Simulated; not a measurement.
# Data sheet: Mg (DFT)

Mg:
```xyz
2
Lattice="3.1466 0.0000 0.0000 -1.5733 2.7250 0.0000 0.0000 0.0000 5.0380" Properties=species:S:1:pos:R:3 pbc="T T T"
Mg     0.0000     1.8167     1.2595
Mg     1.5733     0.9083     3.7785
```

Space group P6_3/mmc (No. 194), hcp (Mg type); conventional cell a = b = 3.1466 Å, c = 5.0380 Å, α = β = 90.00°, γ = 120.00°.

Method: LDA in a plane-wave PAW code. The cell and atoms are relaxed at this level. Other levels are named where they apply.

### Cell and energy

| Quantity | Result |
|---|---|
| Volume per atom | 21.60 Å³ |
| Density | 1.87 g/cm³ |

### Electronic structure

| Item | Value |
|---|---|
| Electronic character | metallic (no gap) |
| Density of states at the Fermi level | 0.40 states/eV per atom (mean over ±0.08 eV) |

### Mechanics

| Quantity | Value |
|---|---|
| Bulk modulus (Birch–Murnaghan fit) | 396 kbar |
| Pressure derivative B′ | 4.1 |
| Elastic constants (relaxed ions, GPa) | C11 = 66.8, C12 = 27.9, C13 = 23.5, C33 = 75.7, C44 = 20.2 |
| Mechanical stability | stable (all eigenvalues of C positive) |
| Hill bulk and shear moduli | 39.9 and 20.9 GPa |
| Young's modulus | 53.3 GPa |
| Poisson's ratio | 0.28 |
| Debye temperature from the elastic constants | 398 K |

### Phonons

| Item | Value |
|---|---|
| Highest zone-centre frequency | 262 cm⁻¹ |
| Zone-centre stability | no imaginary mode at Γ |

Measured values beside these (the calculation is for a static lattice, so differences also hold thermal and zero-point effects unless the basis says static lattice):

```tsv
quantity	measured	LDA	basis and source
V (Å³/atom)	22.65	21.60	static lattice; 0 K; as given in K. Lejaeghere, V. Van Speybroeck, G. Van Oost et al., Critical reviews in solid state and materials sciences (2013), arXiv:1204.2733
B₀ (GPa)	38.6	39.6	static lattice; 0 K; as given in K. Lejaeghere, V. Van Speybroeck, G. Van Oost et al., Critical reviews in solid state and materials sciences (2013), arXiv:1204.2733
C11 (GPa)	63.5	66.8	0 K or low temperature; 0 K; extrapolated to 0 K; zero-point effects included; as given in arXiv:2305.03577
C12 (GPa)	25.9	27.9	0 K or low temperature; 0 K; extrapolated to 0 K; zero-point effects included; as given in arXiv:2305.03577
C13 (GPa)	21.7	23.5	0 K or low temperature; 0 K; extrapolated to 0 K; zero-point effects included; as given in arXiv:2305.03577
C33 (GPa)	66.5	75.7	0 K or low temperature; 0 K; extrapolated to 0 K; zero-point effects included; as given in arXiv:2305.03577
C44 (GPa)	18.4	20.2	0 K or low temperature; 0 K; extrapolated to 0 K; zero-point effects included; as given in arXiv:2305.03577
```

The cell was relaxed with LDA under the symmetry of its start. As this level gives no gap, shear constants depend on the k-mesh and smearing (Fermi–Dirac, 0.1 eV here). As this level gives no gap, phonon frequencies hold no LO–TO term and depend on the k-mesh and smearing (Fermi–Dirac, 0.1 eV here). Axis ratios of metals converge slowly with the k-mesh, so a and c are less sure than the volume. On the denser mesh and wider smearing of the elastic run this cell carries a stress of 0.5 GPa.

Potentials: the earlier of the program's two PAW sets. The files were generated under PBE; for other functionals the program regenerates the frozen cores, and for LDA and PBEsol the local potential too.
